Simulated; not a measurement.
# Data sheet: P (DFT)

P:
Space group Cmce (No. 64); a = 3.298 Å, b = 10.688 Å, c = 4.473 Å, α = β = γ = 90.00°

```csv
atom,site,symmetry,x,y,z
P,8f,m..,0.0000,0.4012,0.4144
```
(The calculation used a cell of 4 atoms; values per cell refer to that cell.)

Space group Cmce (No. 64), black phosphorus; conventional cell a = 3.298 Å, b = 10.688 Å, c = 4.473 Å, α = 90.00°, β = 90.00°, γ = 90.00°.

Method: the unnamed program at the r²SCAN+D4 level (PAW). Structure relaxed to zero pressure with the same functional. Other levels are named where they apply.

### Cell and energy

```yaml
volume_per_atom: 19.71 Å³
density: 2.61 g/cm³
```

### Electronic structure

```yaml
electronic_character: no gap, with almost no states at the Fermi level (zero-gap or semimetallic)
Density of states at the Fermi level: 0.00 states/eV per atom (mean over ±0.08 eV)
HSE06 gap on the r²SCAN+D4 cell: 0.44 eV (a hybrid on a coarse mesh can open a false gap in a semimetal)
```

### Mechanics

```yaml
Bulk modulus (Birch–Murnaghan fit): 23.4 GPa
Pressure derivative B′: 6.9
```

### Phonons

```yaml
highest_zone_centre_frequency: 479 cm⁻¹
zone_centre_stability: no imaginary mode at Γ
```

Measured values beside these (the calculation is for a static lattice, so differences also hold thermal and zero-point effects unless the basis says static lattice):

| quantity | measured | r²SCAN+D4 | basis and source |
|---|---|---|---|
| gap (eV) | 0.35 | 0.00 | temperature not stated; as given in arXiv:1807.05623 |
| V (Å³/atom) | 18.97 | 19.71 | temperature not stated; as given in S. Appalakondaiah, G. Vaitheeswaran, S. Lebègue et al., Physical Review B (2012), arXiv:1211.3512 |
| B₀ (GPa) | 29.8 | 23.4 | room temperature; as given in Hermann Muhammad, Mohamed Mezouar, Gaston Garbarino et al., Nanoscale (2024), arXiv:2307.07533 |

Symmetry was held in the r²SCAN+D4 relaxation. As this level gives no gap, phonon frequencies hold no LO–TO term and depend on the k-mesh and smearing (Fermi–Dirac, 0.1 eV here).

Potentials: the later of the program's two PAW sets.
